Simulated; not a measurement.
# PH4 (doublet): B2PLYP, RPA-PBE over a scan of the scale of all distances, 6-31G

How well do these functionals follow the top wave-function level for PH4 (doublet) over a scan of the scale of all distances?

The runs use an electronic-structure code, Gaussian basis; 6-31G, all electrons in the functionals, frozen cores in the correlation of double hybrids and RPA.

Plan: B2PLYP, RPA-PBE, at 0.868; 1.000; 1.137; 1.312; 1.473; 1.758; 1.965; 2.447.

20 further runs of the same task are left out: 3 for a known fault of the program, 13 that didn't finish, 4 set aside as unsound or not needed.

### Step 1. What is computed

The geometry derives from a PBE0/def2-TZVP stationary point (not a proven minimum). All distances are scaled together.

5 atoms, charge 0, spin multiplicity 2.

Atoms are counted from 1 here; the program's logs count them from 0.

Bond lengths: P1–H2 1.519 Å, P1–H3 1.410 Å, P1–H4 1.410 Å, P1–H5 1.519 Å. Angles: H2–P1–H3 92.8°, H2–P1–H4 92.8°, H2–P1–H5 171.2°, H3–P1–H4 99.8°, H3–P1–H5 92.8°, H4–P1–H5 92.8°.

Coordinates:

```tsv
atom	x (Å)	y (Å)	z (Å)
P1	0.0456	0.0000	0.0000
H2	0.1616	0.0000	-1.5147
H3	-0.8626	1.0782	0.0000
H4	-0.8626	-1.0782	0.0000
H5	0.1616	0.0000	1.5147
```

No dispersion term is added.

The geometry shown and the zero of energy belong to the point 1.000. The yardstick, FCI, and other wave-function levels (R restricted, U unrestricted, valence and pair active spaces) come from earlier runs.

### Step 2. B2PLYP, 0.868

in.yaml

```yaml
crystal:
  periodic: [false, false, false]
  atoms:
    - {symbol: P, position_ang: [0.039604, 0.000000, 0.000000]}
    - {symbol: H, position_ang: [0.140249, 0.000000, -1.314732]}
    - {symbol: H, position_ang: [-0.748763, 0.935911, 0.000000]}
    - {symbol: H, position_ang: [-0.748763, -0.935911, 0.000000]}
    - {symbol: H, position_ang: [0.140249, 0.000000, 1.314732]}
basis:
  gaussian: {orbitals: 6-31G}
magnetization: {spin_polarized: true, initial_magnetization: 1}
hamiltonian: {xc: {name: B2PLYP}}
correlation: {electrons: outside_noble_gas}
```

Run with:

```sh
$ dft run in.yaml --threads 1 --pin off --events-out ev --progress --plain --max-ram 2393MiB
```

The program printed:

```text
Functional definition: B2PLYP
  name "B2PLYP"
  cite "Grimme, J. Chem. Phys. 124, 034108 (2006) doi:10.1063/1.2148954"
  cite "Becke, Phys. Rev. A 38, 3098 (1988) doi:10.1103/PhysRevA.38.3098"
  cite "Lee, Yang & Parr, Phys. Rev. B 37, 785 (1988) doi:10.1103/PhysRevB.37.785"
  parameter a = 0.53
  parameter c = 0.27
  exchange = (1 - a)*b88_x + a*exact_x
  correlation = (1 - c)*lyp_c + c*(mp2_os + mp2_ss)
268 factors; integrals over basis functions are off by at most 1.7e-4 eV
mean field evaluation 1: about -9341.2334 eV, gradient 4.5e0 eV
mean field evaluation 2: about -9341.2348 eV, gradient 4.5e0 eV
mean field evaluation 4: about -9341.4174 eV, gradient 4.0e-1 eV
mean field evaluation 8: about -9341.4193 eV, gradient 3.6e-3 eV
mean field -9341.41931358 eV, -343.2908279328 hartree, gradient 7.5e-6 eV, S^2 0.755894; 0 other end points of the search recorded, 0 dependent functions left out
5 core orbitals not correlated: weight in the atoms' cores, before any rotation towards them, 1.000 or more for the frozen orbitals, at most 0.000 for the correlated occupied ones
reference -9341.41942563 eV, -343.2908320504 hartree; 5, 4 occupied and 11, 12 virtual orbitals, 268 factors
second order -2.09518210 eV of doubles, -0.00000000 eV of singles
Total energy: -9341.98512480 eV, -343.3116211114 hartree
```

Run time: 0.6 s. Hardware: 1 thread of Arm Neoverse V1, shared host.

From the report: ⟨S²⟩ of the determinant 0.756 (pure doublet: 0.75).

### Step 3. B2PLYP, 1.000

in.yaml

```yaml
crystal:
  periodic: [false, false, false]
  atoms:
    - {symbol: P, position_ang: [0.045627, 0.000000, 0.000000]}
    - {symbol: H, position_ang: [0.161577, 0.000000, -1.514668]}
    - {symbol: H, position_ang: [-0.862630, 1.078238, 0.000000]}
    - {symbol: H, position_ang: [-0.862630, -1.078238, 0.000000]}
    - {symbol: H, position_ang: [0.161577, 0.000000, 1.514668]}
basis:
  gaussian: {orbitals: 6-31G}
magnetization: {spin_polarized: true, initial_magnetization: 1}
hamiltonian: {xc: {name: B2PLYP}}
correlation: {electrons: outside_noble_gas}
```

Same command.

The program printed, shortened:

```text
Functional definition: B2PLYP
  name "B2PLYP"
  cite "Grimme, J. Chem. Phys. 124, 034108 (2006) doi:10.1063/1.2148954"
  cite "Becke, Phys. Rev. A 38, 3098 (1988) doi:10.1103/PhysRevA.38.3098"
  cite "Lee, Yang & Parr, Phys. Rev. B 37, 785 (1988) doi:10.1103/PhysRevB.37.785"
[...]
268 factors; integrals over basis functions are off by at most 2.5e-4 eV
[...]
mean field -9343.75887134 eV, -343.3768050946 hartree, gradient 2.3e-6 eV, S^2 0.765323; 0 other end points of the search recorded, 0 dependent functions left out
5 core orbitals not correlated: weight in the atoms' cores, before any rotation towards them, 1.000 or more for the frozen orbitals, at most 0.000 for the correlated occupied ones
reference -9343.75898696 eV, -343.3768093435 hartree; 5, 4 occupied and 11, 12 virtual orbitals, 268 factors
second order -2.36243569 eV of doubles, -0.00000000 eV of singles
Total energy: -9344.39684460 eV, -343.4002501793 hartree
```

It took 0.66 s on 1 thread of Arm Neoverse V1, shared host.

From the report: ⟨S²⟩ of the determinant 0.765 (pure doublet: 0.75).

### Step 4. B2PLYP, 1.137

in.yaml

```yaml
crystal:
  periodic: [false, false, false]
  atoms:
    - {symbol: P, position_ang: [0.051878, 0.000000, 0.000000]}
    - {symbol: H, position_ang: [0.183713, 0.000000, -1.722178]}
    - {symbol: H, position_ang: [-0.980810, 1.225957, 0.000000]}
    - {symbol: H, position_ang: [-0.980810, -1.225957, 0.000000]}
    - {symbol: H, position_ang: [0.183713, 0.000000, 1.722178]}
basis:
  gaussian: {orbitals: 6-31G}
magnetization: {spin_polarized: true, initial_magnetization: 1}
hamiltonian: {xc: {name: B2PLYP}}
correlation: {electrons: outside_noble_gas}
```

Launched as before.

The program printed, shortened:

```text
Functional definition: B2PLYP
  name "B2PLYP"
  cite "Grimme, J. Chem. Phys. 124, 034108 (2006) doi:10.1063/1.2148954"
  cite "Becke, Phys. Rev. A 38, 3098 (1988) doi:10.1103/PhysRevA.38.3098"
  cite "Lee, Yang & Parr, Phys. Rev. B 37, 785 (1988) doi:10.1103/PhysRevB.37.785"
[...]
268 factors; integrals over basis functions are off by at most 2.7e-4 eV
[...]
mean field -9343.22316553 eV, -343.3571182692 hartree, gradient 1.2e-6 eV, S^2 0.789784; 0 other end points of the search recorded, 0 dependent functions left out
5 core orbitals not correlated: weight in the atoms' cores, before any rotation towards them, 1.000 or more for the frozen orbitals, at most 0.000 for the correlated occupied ones
reference -9343.22328775 eV, -343.3571227605 hartree; 5, 4 occupied and 11, 12 virtual orbitals, 268 factors
second order -2.67194028 eV of doubles, -0.00000000 eV of singles
Total energy: -9343.94471162 eV, -343.3836345989 hartree
```

It took 0.66 s on 1 thread of Arm Neoverse V1, shared host.

From the report: ⟨S²⟩ of the determinant 0.790 (pure doublet: 0.75).

From 1.000: +43.6 kJ/mol.

### Step 5. B2PLYP, 1.312

in.yaml

```yaml
crystal:
  periodic: [false, false, false]
  atoms:
    - {symbol: P, position_ang: [0.059863, 0.000000, 0.000000]}
    - {symbol: H, position_ang: [0.211989, 0.000000, -1.987244]}
    - {symbol: H, position_ang: [-1.131771, 1.414648, 0.000000]}
    - {symbol: H, position_ang: [-1.131771, -1.414648, 0.000000]}
    - {symbol: H, position_ang: [0.211989, 0.000000, 1.987244]}
basis:
  gaussian: {orbitals: 6-31G}
magnetization: {spin_polarized: true, initial_magnetization: 1}
hamiltonian: {xc: {name: B2PLYP}}
correlation: {electrons: outside_noble_gas}
```

The command is unchanged.

The program printed, shortened:

```text
Functional definition: B2PLYP
  name "B2PLYP"
  cite "Grimme, J. Chem. Phys. 124, 034108 (2006) doi:10.1063/1.2148954"
  cite "Becke, Phys. Rev. A 38, 3098 (1988) doi:10.1103/PhysRevA.38.3098"
  cite "Lee, Yang & Parr, Phys. Rev. B 37, 785 (1988) doi:10.1103/PhysRevB.37.785"
[...]
268 factors; integrals over basis functions are off by at most 2.5e-4 eV
[...]
mean field -9341.09698084 eV, -343.2789824228 hartree, gradient 2.4e-6 eV, S^2 0.867441; 2 other end points of the search recorded, 0 dependent functions left out
5 core orbitals not correlated: weight in the atoms' cores, before any rotation towards them, 1.000 or more for the frozen orbitals, at most 0.000 for the correlated occupied ones
reference -9341.09711290 eV, -343.2789872760 hartree; 5, 4 occupied and 11, 12 virtual orbitals, 268 factors
second order -3.05159563 eV of doubles, -0.00000000 eV of singles
Total energy: -9341.92104372 eV, -343.3092661751 hartree
```

It took 0.81 s on 1 thread of Arm Neoverse V1, shared host.

From the report: ⟨S²⟩ of the determinant 0.867 (pure doublet: 0.75).

From 1.000: +238.9 kJ/mol.

### Step 6. B2PLYP, 1.473

in.yaml

```yaml
crystal:
  periodic: [false, false, false]
  atoms:
    - {symbol: P, position_ang: [0.067209, 0.000000, 0.000000]}
    - {symbol: H, position_ang: [0.238003, 0.000000, -2.231106]}
    - {symbol: H, position_ang: [-1.270654, 1.588245, 0.000000]}
    - {symbol: H, position_ang: [-1.270654, -1.588245, 0.000000]}
    - {symbol: H, position_ang: [0.238003, 0.000000, 2.231106]}
basis:
  gaussian: {orbitals: 6-31G}
magnetization: {spin_polarized: true, initial_magnetization: 1}
hamiltonian: {xc: {name: B2PLYP}}
correlation: {electrons: outside_noble_gas}
```

The command is unchanged.

The program printed, shortened:

```text
Functional definition: B2PLYP
  name "B2PLYP"
  cite "Grimme, J. Chem. Phys. 124, 034108 (2006) doi:10.1063/1.2148954"
  cite "Becke, Phys. Rev. A 38, 3098 (1988) doi:10.1103/PhysRevA.38.3098"
  cite "Lee, Yang & Parr, Phys. Rev. B 37, 785 (1988) doi:10.1103/PhysRevB.37.785"
[...]
268 factors; integrals over basis functions are off by at most 1.8e-4 eV
[...]
mean field -9338.97975181 eV, -343.2011756910 hartree, gradient 1.6e-6 eV, S^2 1.383256; 7 other end points of the search recorded, 0 dependent functions left out
5 core orbitals not correlated: weight in the atoms' cores, before any rotation towards them, 1.000 or more for the frozen orbitals, at most 0.000 for the correlated occupied ones
reference -9338.97989634 eV, -343.2011810024 hartree; 5, 4 occupied and 11, 12 virtual orbitals, 268 factors
second order -2.63753416 eV of doubles, -0.00000000 eV of singles
Total energy: -9339.69203056 eV, -343.2273514524 hartree
```

Run time: 2.4 s. Hardware: 1 thread of Arm Neoverse V1, shared host.

From the report: ⟨S²⟩ of the determinant 1.383 (pure doublet: 0.75). The determinant is far from a pure spin state, so its energy mixes those of several spin states (harmless only where they are near-degenerate, as at dissociation).

From 1.000: +453.9 kJ/mol.

### Step 7. B2PLYP, 1.758

in.yaml

```yaml
crystal:
  periodic: [false, false, false]
  atoms:
    - {symbol: P, position_ang: [0.080212, 0.000000, 0.000000]}
    - {symbol: H, position_ang: [0.284052, 0.000000, -2.662786]}
    - {symbol: H, position_ang: [-1.516504, 1.895542, 0.000000]}
    - {symbol: H, position_ang: [-1.516504, -1.895542, 0.000000]}
    - {symbol: H, position_ang: [0.284052, 0.000000, 2.662786]}
basis:
  gaussian: {orbitals: 6-31G}
magnetization: {spin_polarized: true, initial_magnetization: 1}
hamiltonian: {xc: {name: B2PLYP}}
correlation: {electrons: outside_noble_gas}
```

Launched as before.

The program printed, shortened:

```text
Functional definition: B2PLYP
  name "B2PLYP"
  cite "Grimme, J. Chem. Phys. 124, 034108 (2006) doi:10.1063/1.2148954"
  cite "Becke, Phys. Rev. A 38, 3098 (1988) doi:10.1103/PhysRevA.38.3098"
  cite "Lee, Yang & Parr, Phys. Rev. B 37, 785 (1988) doi:10.1103/PhysRevB.37.785"
[...]
268 factors; integrals over basis functions are off by at most 1.5e-4 eV
[...]
mean field -9336.93397611 eV, -343.1259948210 hartree, gradient 2.2e-6 eV, S^2 2.827828; 6 other end points of the search recorded, 0 dependent functions left out
5 core orbitals not correlated: weight in the atoms' cores, before any rotation towards them, 1.000 or more for the frozen orbitals, at most 0.000 for the correlated occupied ones
reference -9336.93414279 eV, -343.1260009463 hartree; 5, 4 occupied and 11, 12 virtual orbitals, 268 factors
second order -0.98822197 eV of doubles, -0.00000000 eV of singles
Total energy: -9337.20096272 eV, -343.1358063979 hartree
```

Run time: 2.3 s. Hardware: 1 thread of Arm Neoverse V1, shared host.

From the report: ⟨S²⟩ of the determinant 2.828 (pure doublet: 0.75). The determinant is far from a pure spin state, so its energy mixes those of several spin states (harmless only where they are near-degenerate, as at dissociation).

From 1.000: +694.3 kJ/mol.

### Step 8. B2PLYP, 1.965

in.yaml

```yaml
crystal:
  periodic: [false, false, false]
  atoms:
    - {symbol: P, position_ang: [0.089657, 0.000000, 0.000000]}
    - {symbol: H, position_ang: [0.317499, 0.000000, -2.976323]}
    - {symbol: H, position_ang: [-1.695068, 2.118738, 0.000000]}
    - {symbol: H, position_ang: [-1.695068, -2.118738, 0.000000]}
    - {symbol: H, position_ang: [0.317499, 0.000000, 2.976323]}
basis:
  gaussian: {orbitals: 6-31G}
magnetization: {spin_polarized: true, initial_magnetization: 1}
hamiltonian: {xc: {name: B2PLYP}}
correlation: {electrons: outside_noble_gas}
```

Same command.

The program printed, shortened:

```text
Functional definition: B2PLYP
  name "B2PLYP"
  cite "Grimme, J. Chem. Phys. 124, 034108 (2006) doi:10.1063/1.2148954"
  cite "Becke, Phys. Rev. A 38, 3098 (1988) doi:10.1103/PhysRevA.38.3098"
  cite "Lee, Yang & Parr, Phys. Rev. B 37, 785 (1988) doi:10.1103/PhysRevB.37.785"
[...]
270 factors; integrals over basis functions are off by at most 2.0e-4 eV
[...]
mean field -9336.31173504 eV, -343.1031278832 hartree, gradient 1.3e-6 eV, S^2 3.320429; 6 other end points of the search recorded, 0 dependent functions left out
5 core orbitals not correlated: weight in the atoms' cores, before any rotation towards them, 1.000 or more for the frozen orbitals, at most 0.000 for the correlated occupied ones
reference -9336.31192171 eV, -343.1031347433 hartree; 5, 4 occupied and 11, 12 virtual orbitals, 270 factors
second order -0.61011540 eV of doubles, -0.00000000 eV of singles
Total energy: -9336.47665287 eV, -343.1091885018 hartree
```

Wall time 2.2 s (1 thread of Arm Neoverse V1, shared host).

From the report: ⟨S²⟩ of the determinant 3.320 (pure doublet: 0.75). The determinant is far from a pure spin state, so its energy mixes those of several spin states (harmless only where they are near-degenerate, as at dissociation).

From 1.000: +764.2 kJ/mol.

### Step 9. B2PLYP, 2.447

in.yaml

```yaml
crystal:
  periodic: [false, false, false]
  atoms:
    - {symbol: P, position_ang: [0.111649, 0.000000, 0.000000]}
    - {symbol: H, position_ang: [0.395379, 0.000000, -3.706393]}
    - {symbol: H, position_ang: [-2.110856, 2.638448, 0.000000]}
    - {symbol: H, position_ang: [-2.110856, -2.638448, 0.000000]}
    - {symbol: H, position_ang: [0.395379, 0.000000, 3.706393]}
basis:
  gaussian: {orbitals: 6-31G}
magnetization: {spin_polarized: true, initial_magnetization: 1}
hamiltonian: {xc: {name: B2PLYP}}
correlation: {electrons: outside_noble_gas}
```

Same command.

The program printed, shortened:

```text
Functional definition: B2PLYP
  name "B2PLYP"
  cite "Grimme, J. Chem. Phys. 124, 034108 (2006) doi:10.1063/1.2148954"
  cite "Becke, Phys. Rev. A 38, 3098 (1988) doi:10.1103/PhysRevA.38.3098"
  cite "Lee, Yang & Parr, Phys. Rev. B 37, 785 (1988) doi:10.1103/PhysRevB.37.785"
[...]
272 factors; integrals over basis functions are off by at most 2.0e-4 eV
[...]
mean field -9335.83118817 eV, -343.0854681115 hartree, gradient 1.2e-6 eV, S^2 3.685029; 10 other end points of the search recorded, 0 dependent functions left out
5 core orbitals not correlated: weight in the atoms' cores, before any rotation towards them, 1.000 or more for the frozen orbitals, at most 0.000 for the correlated occupied ones
reference -9335.83140906 eV, -343.0854762292 hartree; 5, 4 occupied and 11, 12 virtual orbitals, 272 factors
second order -0.40489309 eV of doubles, -0.00000000 eV of singles
Total energy: -9335.94073020 eV, -343.0894937068 hartree
```

Run time: 4.8 s. Hardware: 1 thread of Arm Neoverse V1, shared host.

From the report: ⟨S²⟩ of the determinant 3.685 (pure doublet: 0.75). The determinant is far from a pure spin state, so its energy mixes those of several spin states (harmless only where they are near-degenerate, as at dissociation).

From 1.000: +815.9 kJ/mol.

### Step 10. RPA-PBE, 0.868

in.yaml

```yaml
crystal:
  periodic: [false, false, false]
  atoms:
    - {symbol: P, position_ang: [0.039604, 0.000000, 0.000000]}
    - {symbol: H, position_ang: [0.140249, 0.000000, -1.314732]}
    - {symbol: H, position_ang: [-0.748763, 0.935911, 0.000000]}
    - {symbol: H, position_ang: [-0.748763, -0.935911, 0.000000]}
    - {symbol: H, position_ang: [0.140249, 0.000000, 1.314732]}
basis:
  gaussian: {orbitals: 6-31G}
magnetization: {spin_polarized: true, initial_magnetization: 1}
hamiltonian: {xc: {name: PBE}}
correlation: {method: rpa, electrons: outside_noble_gas}
```

Launched as before.

The program printed:

```text
Functional definition: PBE
  name "PBE"
  cite "Perdew, Burke & Ernzerhof, Phys. Rev. Lett. 77, 3865 (1996) doi:10.1103/PhysRevLett.77.3865"
  parent pbe
  parameter kappa = 0.804
  parameter beta = 0.06672455060314922
  exchange = pbe_x(kappa = kappa, mu = beta*pi^2/3)
  correlation = pbe_c(beta = beta)
268 factors; integrals over basis functions are off by at most 1.7e-4 eV
mean field evaluation 1: about -9341.6834 eV, gradient 8.1e0 eV
mean field evaluation 2: about -9341.6772 eV, gradient 8.1e0 eV
mean field evaluation 4: about -9342.2431 eV, gradient 9.7e-1 eV
mean field evaluation 8: about -9342.2495 eV, gradient 5.0e-3 eV
mean field -9342.24952763 eV, -343.3213377364 hartree, gradient 5.0e-6 eV, S^2 0.751741; 0 other end points of the search recorded, 0 dependent functions left out
5 core orbitals not correlated: weight in the atoms' cores, before any rotation towards them, 1.000 or more for the frozen orbitals, at most 0.000 for the correlated occupied ones
reference -9327.40456737 eV, -342.7757955090 hartree; 5, 4 occupied and 11, 12 virtual orbitals, 268 factors
Total energy: -9331.22759293 eV, -342.9162891070 hartree
```

It took 0.6 s on 1 thread of Arm Neoverse V1, shared host.

From the report: ⟨S²⟩ of the determinant 0.752 (pure doublet: 0.75).

### Step 11. RPA-PBE, 1.000

in.yaml

```yaml
crystal:
  periodic: [false, false, false]
  atoms:
    - {symbol: P, position_ang: [0.045627, 0.000000, 0.000000]}
    - {symbol: H, position_ang: [0.161577, 0.000000, -1.514668]}
    - {symbol: H, position_ang: [-0.862630, 1.078238, 0.000000]}
    - {symbol: H, position_ang: [-0.862630, -1.078238, 0.000000]}
    - {symbol: H, position_ang: [0.161577, 0.000000, 1.514668]}
basis:
  gaussian: {orbitals: 6-31G}
magnetization: {spin_polarized: true, initial_magnetization: 1}
hamiltonian: {xc: {name: PBE}}
correlation: {method: rpa, electrons: outside_noble_gas}
```

Same command.

The program printed:

```text
Functional definition: PBE
  name "PBE"
  cite "Perdew, Burke & Ernzerhof, Phys. Rev. Lett. 77, 3865 (1996) doi:10.1103/PhysRevLett.77.3865"
  parent pbe
  parameter kappa = 0.804
  parameter beta = 0.06672455060314922
  exchange = pbe_x(kappa = kappa, mu = beta*pi^2/3)
  correlation = pbe_c(beta = beta)
268 factors; integrals over basis functions are off by at most 2.5e-4 eV
mean field evaluation 1: about -9344.5420 eV, gradient 5.5e0 eV
mean field evaluation 2: about -9344.5357 eV, gradient 5.5e0 eV
mean field evaluation 4: about -9344.8030 eV, gradient 1.1e0 eV
mean field evaluation 8: about -9344.8121 eV, gradient 2.0e-3 eV
mean field -9344.81205726 eV, -343.4155089634 hartree, gradient 6.6e-7 eV, S^2 0.754148; 0 other end points of the search recorded, 0 dependent functions left out
5 core orbitals not correlated: weight in the atoms' cores, before any rotation towards them, 1.000 or more for the frozen orbitals, at most 0.000 for the correlated occupied ones
reference -9329.66452032 eV, -342.8588472479 hartree; 5, 4 occupied and 11, 12 virtual orbitals, 268 factors
Total energy: -9333.92069872 eV, -343.0152589194 hartree
```

Run time: 0.63 s. Hardware: 1 thread of Arm Neoverse V1, shared host.

From the report: ⟨S²⟩ of the determinant 0.754 (pure doublet: 0.75).

### Step 12. RPA-PBE, 1.137

in.yaml

```yaml
crystal:
  periodic: [false, false, false]
  atoms:
    - {symbol: P, position_ang: [0.051878, 0.000000, 0.000000]}
    - {symbol: H, position_ang: [0.183713, 0.000000, -1.722178]}
    - {symbol: H, position_ang: [-0.980810, 1.225957, 0.000000]}
    - {symbol: H, position_ang: [-0.980810, -1.225957, 0.000000]}
    - {symbol: H, position_ang: [0.183713, 0.000000, 1.722178]}
basis:
  gaussian: {orbitals: 6-31G}
magnetization: {spin_polarized: true, initial_magnetization: 1}
hamiltonian: {xc: {name: PBE}}
correlation: {method: rpa, electrons: outside_noble_gas}
```

The command is unchanged.

The program printed:

```text
Functional definition: PBE
  name "PBE"
  cite "Perdew, Burke & Ernzerhof, Phys. Rev. Lett. 77, 3865 (1996) doi:10.1103/PhysRevLett.77.3865"
  parent pbe
  parameter kappa = 0.804
  parameter beta = 0.06672455060314922
  exchange = pbe_x(kappa = kappa, mu = beta*pi^2/3)
  correlation = pbe_c(beta = beta)
268 factors; integrals over basis functions are off by at most 2.7e-4 eV
mean field evaluation 1: about -9344.3321 eV, gradient 3.7e0 eV
mean field evaluation 2: about -9344.3256 eV, gradient 3.7e0 eV
mean field evaluation 4: about -9344.4722 eV, gradient 1.3e0 eV
mean field evaluation 8: about -9344.4869 eV, gradient 1.2e-2 eV
mean field -9344.48688174 eV, -343.4035589832 hartree, gradient 2.2e-6 eV, S^2 0.759950; 0 other end points of the search recorded, 0 dependent functions left out
5 core orbitals not correlated: weight in the atoms' cores, before any rotation towards them, 1.000 or more for the frozen orbitals, at most 0.000 for the correlated occupied ones
reference -9328.96715110 eV, -342.8332194017 hartree; 5, 4 occupied and 11, 12 virtual orbitals, 268 factors
Total energy: -9333.75164843 eV, -343.0090464357 hartree
```

Run time: 0.63 s. Hardware: 1 thread of Arm Neoverse V1, shared host.

From the report: ⟨S²⟩ of the determinant 0.760 (pure doublet: 0.75).

From 1.000: +16.3 kJ/mol.

(Continued in part 2 of 2.)
